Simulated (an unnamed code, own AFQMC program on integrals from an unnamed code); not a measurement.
# NS (doublet): quantum Monte Carlo beside coupled cluster, aug-cc-pVDZ, part 2 of 2

unnamed code, Gaussian basis, and an in-house AFQMC program on its integrals; all values are calculated; aug-cc-pVDZ, frozen cores. The steps go on from the part before.

## (13) Phaseless AFQMC, single-determinant trial on UHF

It reads the integrals that the CCSD(T) run on this determinant wrote.

On the command line:

```console
afqmc ham --method phaseless --trial hf --walkers 120 --populations 1 --least-time 40 --time-step 0.005 --steps-per-block 20 --equilibration-blocks 112 --max-blocks 600 --target-error 0.0012000000000000001 --factor-cut 1e-05 --start spin_pure --seed 3860 --taylor-order 6
```

Output:

```text
orbitals 44  electrons 6 5  factors 327 of 510
reference energy -451.91583809 Eh
CCSD correlation -0.30868693 Eh in 16 cycles, weight of the determinant in the CISD state 0.7284
energy of the start -451.926933 Eh
 block  time / (1/Eh)  mean weight  energy / Eh
     1     0.100  1.0026  -451.990955
     2     0.200  1.0026  -452.040694
     3     0.300  1.0012  -452.078276
     4     0.400  1.0029  -452.089792
     5     0.500  1.0019  -452.114503
     6     0.600  1.0019  -452.127802
     7     0.700  1.0023  -452.152557
     8     0.800  1.0002  -452.143368
     9     0.900  1.0000  -452.166519
    10     1.000  1.0027  -452.183008
    18     1.800  0.9980  -452.214545
    35     3.500  1.0003  -452.251422
    52     5.200  0.9994  -452.243039
    69     6.900  0.9980  -452.237221
    86     8.600  0.9983  -452.210156
   103    10.300  1.0010  -452.205728
   120    12.000  1.0003  -452.239516
   137    13.700  0.9996  -452.190065
   154    15.400  0.9994  -452.238678
   171    17.100  1.0000  -452.257799
   188    18.800  0.9990  -452.210887
   205    20.500  0.9990  -452.248610
   222    22.200  1.0012  -452.234192
   239    23.900  1.0000  -452.243780
   256    25.600  0.9982  -452.231177
   273    27.300  0.9997  -452.203369
   290    29.000  0.9991  -452.229228
   307    30.700  1.0003  -452.268815
   324    32.400  1.0012  -452.209501
   341    34.100  0.9996  -452.332577
   358    35.800  0.9992  -452.227838
   375    37.500  1.0001  -452.277439
   392    39.200  0.9993  -452.232191
   409    40.900  1.0006  -452.227742
   426    42.600  1.0005  -452.207843
   443    44.300  0.9983  -452.223129
   460    46.000  1.0001  -452.272961
   477    47.700  0.9964  -452.224369
   494    49.400  1.0008  -452.193631
   511    51.100  0.9983  -452.272989
   528    52.800  0.9998  -452.247555
   545    54.500  0.9999  -452.212230
   562    56.200  0.9995  -452.193744
   579    57.900  0.9996  -452.265680
   596    59.600  0.9991  -452.249703
   613    61.300  0.9975  -452.360463
   630    63.000  1.0013  -452.269097
   647    64.700  1.0016  -452.221513
   664    66.400  1.0001  -452.227450
   681    68.100  1.0005  -452.252910
   698    69.800  1.0000  -452.243335
blocks merged  error / Eh  count
     1  0.001248  600
     2  0.001676  300
     4  0.002161  150
     8  0.002642  75
    16  0.003179  37
    32  0.003103  18
    64  0.003452  9
energy -452.240516 +/- 0.003179 Eh
```

Hardware: 1 thread of Arm Neoverse V1, shared host.

Energy -12306.0914 ± 0.0865 eV. Caveats: constraint bias not in the error; error above the target.

## (14) Free-projection AFQMC, CISD trial on UHF

It reads the integrals that the CCSD(T) run on this determinant wrote.

On the command line:

```console
afqmc ham --method free --trial cisd --walkers 60 --time-step 0.03 --max-blocks 80 --target-error 0.0004 --factor-cut 1e-05 --seed 2551 --times 0,0.21,0.42,0.81,1.2,1.8,2.4,3 --taylor-order 8
```

Output:

```text
orbitals 44  electrons 6 5  factors 327 of 510
reference energy -451.91583809 Eh
CCSD correlation -0.30868693 Eh in 16 cycles, weight of the determinant in the CISD state 0.7284
repeat  energy at the last time / Eh  error
    10  -452.244421  0.004751
    20  -452.244850  0.002625
    30  -452.244392  0.002641
    40  -452.245054  0.002334
    50  -452.245250  0.001931
    60  -452.243656  0.001730
    70  -452.243528  0.001655
    80  -452.243550  0.001517
time / (1/Eh)  energy / Eh  error  mean overlap
  0.00  -452.223885  0.000601  1.3708
  0.21  -452.232604  0.000651  1.3709
  0.42  -452.237297  0.000701  1.3730
  0.81  -452.240030  0.000589  1.3989
  1.20  -452.241756  0.000912  1.3994
  1.80  -452.244488  0.001203  1.3743
  2.40  -452.243496  0.001270  1.3914
  3.00  -452.243550  0.001517  1.4233
energy -452.243550 +/- 0.001517 Eh
```

Energy -12306.1739 ± 0.0413 eV. The run doesn't count as converged. Caveats: remainder of the start not in the error; start is not spin pure; error above the target.

## (15) CCSD(T) on ROHF

in.yaml reads:

```yaml
crystal:
  periodic: [false, false, false]
  atoms:
    - {symbol: N, position_ang: [0.000000, 0.000000, 0.000000]}
    - {symbol: S, position_ang: [0.000000, 0.000000, 1.553400]}
basis:
  gaussian: {orbitals: aug-cc-pVDZ}
magnetization: {spin_polarized: false, initial_magnetization: 1}
correlation: {method: ccsd_t, electrons: outside_noble_gas, hamiltonian_folder: ham}
```

On the command line:

```console
dft run in.yaml --threads 1 --pin off --events-out ev --progress --plain --max-ram 1843MiB
```

Output (excerpt; [...] marks lines left out):

```text
Functional definition: HF
  name "HF"
  cite "Fock, Z. Phys. 61, 126 (1930) doi:10.1007/BF01340294"
  parent pbe
[...]
510 factors; integrals over basis functions are off by at most 7.2e-4 eV
[...]
mean field -12296.97073661 eV, -451.9053393844 hartree, gradient 2.4e-6 eV, S^2 0.750000; 3 other end points of the search recorded, 0 dependent functions left out
[...]
determinant -12296.97073661 eV, -451.9053393844 hartree, with singles and doubles -12305.65303900 eV, -452.2244081119 hartree
determinant -12296.89507666 eV, -451.9025589326 hartree, with singles and doubles -12305.64703031 eV, -452.2241872968 hartree
determinant -12296.89507666 eV, -451.9025589326 hartree, with singles and doubles -12305.65774667 eV, -452.2245811156 hartree
determinant -12296.97073661 eV, -451.9053393844 hartree, with singles and doubles -12305.66514842 eV, -452.2248531248 hartree
unrestricted determinant -12297.64207936 eV, -451.9300107751 hartree, S^2 1.2981
6 core orbitals not correlated: weight in the atoms' cores, before any rotation towards them, 1.000 or more for the frozen orbitals, at most 0.000 for the correlated occupied ones
reference -12296.97073661 eV, -451.9053393844 hartree; 6, 5 occupied and 38, 39 virtual orbitals, 510 factors
second order -8.19231102 eV of doubles, -0.13561276 eV of singles
cycle   1  -8.69441150 eV  change    3.0e-7 eV  update   1.9e-6
perturbative correction -0.46934456 eV, -0.0172480946 hartree
Total energy: -12306.13449268 eV, -452.2421012084 hartree
```

Wall time 4.7 s (1 thread of Arm Neoverse V1, shared host); peak memory 0.36 GiB.

From the report: correlation -9.1638 eV; T1 0.042; largest double amplitude 0.13.

This run also writes the integrals to the folder ham.

## (16) CCSDT(Q) on ROHF

in.yaml, as its differences from that of step 15:

```diff
@@ -8,2 +8,2 @@
 magnetization: {spin_polarized: false, initial_magnetization: 1}
-correlation: {method: ccsd_t, electrons: outside_noble_gas, hamiltonian_folder: ham}
+correlation: {method: ccsdt_q, electrons: outside_noble_gas}
```

Launched as before.

Output (excerpt; [...] marks lines left out):

```text
Functional definition: HF
  name "HF"
  cite "Fock, Z. Phys. 61, 126 (1930) doi:10.1007/BF01340294"
  parent pbe
[...]
846 factors; integrals over basis functions are off by at most 1.4e-7 eV
[...]
mean field -12296.97076441 eV, -451.9053404059 hartree, gradient 2.5e-6 eV, S^2 0.750000; 3 other end points of the search recorded, 0 dependent functions left out
[...]
determinant -12296.97076441 eV, -451.9053404059 hartree, with singles and doubles -12305.65306290 eV, -452.2244089904 hartree
determinant -12296.89510469 eV, -451.9025599624 hartree, with singles and doubles -12305.64705490 eV, -452.2241882005 hartree
determinant -12296.89510469 eV, -451.9025599624 hartree, with singles and doubles -12305.65776983 eV, -452.2245819670 hartree
determinant -12296.97076441 eV, -451.9053404059 hartree, with singles and doubles -12305.66517175 eV, -452.2248539824 hartree
unrestricted determinant -12297.64210441 eV, -451.9300116959 hartree, S^2 1.2981
6 core orbitals not correlated: weight in the atoms' cores, before any rotation towards them, 1.000 or more for the frozen orbitals, at most 0.000 for the correlated occupied ones
reference -12296.97076441 eV, -451.9053404059 hartree; 6, 5 occupied and 38, 39 virtual orbitals, 846 factors
second order -8.19231550 eV of doubles, -0.13561286 eV of singles
cycle   1  -8.11700706 eV  change    2.1e-1 eV  update   1.4e-1
[...]
cycle  21  -9.17836880 eV  change   -2.5e-7 eV  update   5.2e-7
perturbative correction -0.05830909 eV, -0.0021428195 hartree
Total energy: -12306.20744230 eV, -452.2447820575 hartree
```

Wall time 62 s (1 thread of Arm Neoverse V1, shared host); peak memory 0.84 GiB.

From the report: correlation -9.2367 eV; T1 0.041; largest double amplitude 0.15.

## (17) Phaseless AFQMC, CISD trial on ROHF

It reads the integrals that the CCSD(T) run on this determinant wrote.

On the command line:

```console
afqmc ham --method phaseless --trial cisd --walkers 60 --populations 1 --least-time 40 --time-step 0.005 --steps-per-block 50 --equilibration-blocks 28 --max-blocks 300 --target-error 0.0004 --factor-cut 1e-05 --start spin_pure --seed 1218 --release-times 0.24,0.51,0.99,1.62,2.4 --release-step 0.03 --release-every 4 --taylor-order 6
```

Output:

```text
orbitals 44  electrons 6 5  factors 327 of 510
reference energy -451.90533938 Eh
CCSD correlation -0.31951390 Eh in 13 cycles, weight of the determinant in the CISD state 0.8306
energy of the start -452.224853 Eh
 block  time / (1/Eh)  mean weight  energy / Eh
     1     0.250  1.0010  -452.220716
     2     0.500  0.9983  -452.222733
     3     0.750  0.9978  -452.229342
     4     1.000  0.9982  -452.233006
     5     1.250  1.0042  -452.231120
     6     1.500  1.0025  -452.231030
     7     1.750  1.0007  -452.232550
     8     2.000  1.0005  -452.233979
     9     2.250  0.9985  -452.237170
    10     2.500  1.0007  -452.239551
    17     4.250  1.0006  -452.235451
    25     6.250  1.0013  -452.230139
    33     8.250  1.0015  -452.235824
    41    10.250  1.0020  -452.247275
    49    12.250  1.0009  -452.242222
    57    14.250  0.9983  -452.241792
    65    16.250  0.9989  -452.233084
    73    18.250  0.9994  -452.239690
    81    20.250  1.0014  -452.227990
    89    22.250  1.0001  -452.239259
    97    24.250  1.0008  -452.243262
   105    26.250  1.0007  -452.244122
   113    28.250  0.9986  -452.242069
   121    30.250  1.0010  -452.248167
   129    32.250  0.9974  -452.232414
   137    34.250  0.9968  -452.236417
   145    36.250  1.0005  -452.250481
   153    38.250  0.9981  -452.250408
   161    40.250  0.9983  -452.237242
   169    42.250  1.0016  -452.240207
   177    44.250  0.9990  -452.228037
   185    46.250  1.0024  -452.244451
   193    48.250  0.9996  -452.242844
   201    50.250  0.9975  -452.251559
   209    52.250  1.0008  -452.242839
   217    54.250  1.0002  -452.246338
   225    56.250  0.9996  -452.252775
   233    58.250  0.9980  -452.235551
   241    60.250  1.0003  -452.232303
   249    62.250  0.9991  -452.253075
   257    64.250  0.9984  -452.224223
   265    66.250  1.0009  -452.243059
   273    68.250  1.0002  -452.246480
   281    70.250  1.0024  -452.229290
   289    72.250  1.0033  -452.227028
   297    74.250  0.9993  -452.244500
   305    76.250  1.0009  -452.258852
   313    78.250  1.0012  -452.239018
   321    80.250  0.9991  -452.235500
blocks merged  error / Eh  count
     1  0.000513  300
     2  0.000617  150
     4  0.000734  75
     8  0.000807  37
    16  0.000763  18
    32  0.000766  9
released: time / (1/Eh)  energy / Eh  error  mean overlap
  0.24  -452.242967  0.000989  0.9904
  0.51  -452.244076  0.000890  0.9797
  0.99  -452.244006  0.000936  0.9797
  1.62  -452.243094  0.001058  0.9901
  2.40  -452.246696  0.001294  0.9662
energy -452.241375 +/- 0.000807 Eh
```

Hardware: 1 thread of Arm Neoverse V1, shared host.

Energy -12306.1147 ± 0.0220 eV. Caveats: constraint bias not in the error; error above the target.

## (18) Phaseless AFQMC, single-determinant trial on ROHF

It reads the integrals that the CCSD(T) run on this determinant wrote.

On the command line:

```console
afqmc ham --method phaseless --trial hf --walkers 120 --populations 1 --least-time 40 --time-step 0.005 --steps-per-block 20 --equilibration-blocks 112 --max-blocks 600 --target-error 0.0012000000000000001 --factor-cut 1e-05 --start spin_pure --seed 3860 --taylor-order 6
```

Output:

```text
orbitals 44  electrons 6 5  factors 327 of 510
reference energy -451.90533938 Eh
CCSD correlation -0.31951390 Eh in 13 cycles, weight of the determinant in the CISD state 0.8306
energy of the start -451.905341 Eh
 block  time / (1/Eh)  mean weight  energy / Eh
     1     0.100  1.0023  -451.971664
     2     0.200  1.0026  -452.012915
     3     0.300  1.0012  -452.054950
     4     0.400  1.0026  -452.069569
     5     0.500  1.0028  -452.098811
     6     0.600  1.0020  -452.127269
     7     0.700  1.0034  -452.152870
     8     0.800  1.0020  -452.157660
     9     0.900  1.0004  -452.179923
    10     1.000  1.0023  -452.176342
    18     1.800  0.9979  -452.212130
    35     3.500  1.0008  -452.251196
    52     5.200  0.9995  -452.215125
    69     6.900  0.9996  -452.231096
    86     8.600  0.9997  -452.264391
   103    10.300  1.0010  -452.288879
   120    12.000  0.9998  -452.186930
   137    13.700  0.9994  -452.198774
   154    15.400  0.9999  -452.245606
   171    17.100  1.0000  -452.229822
   188    18.800  0.9987  -452.198906
   205    20.500  0.9985  -452.208585
   222    22.200  1.0004  -452.298382
   239    23.900  0.9991  -452.212615
   256    25.600  1.0001  -452.214734
   273    27.300  0.9997  -452.197282
   290    29.000  0.9985  -452.187076
   307    30.700  1.0014  -452.224800
   324    32.400  1.0008  -452.205957
   341    34.100  0.9991  -452.319955
   358    35.800  1.0016  -452.286510
   375    37.500  0.9990  -452.225929
   392    39.200  0.9995  -452.251160
   409    40.900  0.9989  -452.252809
   426    42.600  1.0009  -452.205252
   443    44.300  0.9969  -452.226853
   460    46.000  0.9998  -452.224356
   477    47.700  0.9965  -452.237250
   494    49.400  1.0005  -452.245476
   511    51.100  0.9981  -452.213099
   528    52.800  1.0010  -452.261817
   545    54.500  0.9991  -452.244334
   562    56.200  0.9998  -452.181700
   579    57.900  0.9998  -452.230753
   596    59.600  1.0008  -452.251188
   613    61.300  0.9994  -452.248106
   630    63.000  1.0009  -452.226420
   647    64.700  0.9998  -452.211275
   664    66.400  0.9994  -452.249926
   681    68.100  1.0007  -452.238092
   698    69.800  1.0012  -452.251417
blocks merged  error / Eh  count
     1  0.001219  600
     2  0.001598  300
     4  0.002086  150
     8  0.002511  75
    16  0.002921  37
    32  0.003708  18
    64  0.003669  9
energy -452.234285 +/- 0.003708 Eh
```

Energy -12305.9218 ± 0.1009 eV. The run doesn't count as converged. Caveats: constraint bias not in the error; error not settled; error above the target.

## (19) All levels side by side

On the UHF determinant, counted from CCSDT(Q) (a yardstick, not exact):

| level | energy (eV) | from CCSDT(Q) (kcal/mol) | statistical error (kcal/mol) |
| --- | --- | --- | --- |
| HF | -12297.2564 | +206.64 |  |
| MP2 | -12304.4828 | +39.99 |  |
| CCSD | -12305.6562 | +12.93 |  |
| CCSD(T) | -12306.1100 | +2.47 |  |
| CCSDT(Q) | -12306.2171 | 0.00 |  |
| Phaseless AFQMC, single-determinant trial, step 0.005, 120 walkers | -12306.0914 | +2.90 | 1.99 |

On the ROHF determinant, counted from CCSDT(Q) (a yardstick, not exact):

| level | energy (eV) | from CCSDT(Q) (kcal/mol) | statistical error (kcal/mol) |
| --- | --- | --- | --- |
| HF | -12296.9707 | +213.00 |  |
| MP2 | -12305.2987 | +20.96 |  |
| CCSD | -12305.6651 | +12.51 |  |
| CCSD(T) | -12306.1345 | +1.68 |  |
| CCSDT(Q) | -12306.2074 | 0.00 |  |
| Phaseless AFQMC, CISD trial, step 0.005, 60 walkers | -12306.1147 | +2.14 | 0.51 |

The functionals' totals stand on their own zeros and serve differences with other points: PBE -12317.208 eV; r2SCAN -12321.783 eV; PBE0 -12317.749 eV; B3LYP -12323.777 eV; wB97M-V -12322.358 eV; B2PLYP -12318.433 eV.

## (20) Summary of results

What follows sums up all 2 parts.

| quantity | value |
| --- | --- |
| CCSD(T) on UHF from CCSDT(Q) | +2.47 kcal/mol |
| Phaseless AFQMC, single-determinant trial on UHF from CCSDT(Q) | +2.90 ± 1.99 kcal/mol |
| CCSD(T) on ROHF from CCSDT(Q) | +1.68 kcal/mol |
| Phaseless AFQMC, CISD trial on ROHF from CCSDT(Q) | +2.14 ± 0.51 kcal/mol |

What this shows: On ROHF the phaseless walk with the CISD trial lies +2.14 kcal/mol from CCSDT(Q), 4 times its error bar. Error bars are statistical and leave out the constraint, the time step and what remains of the start.
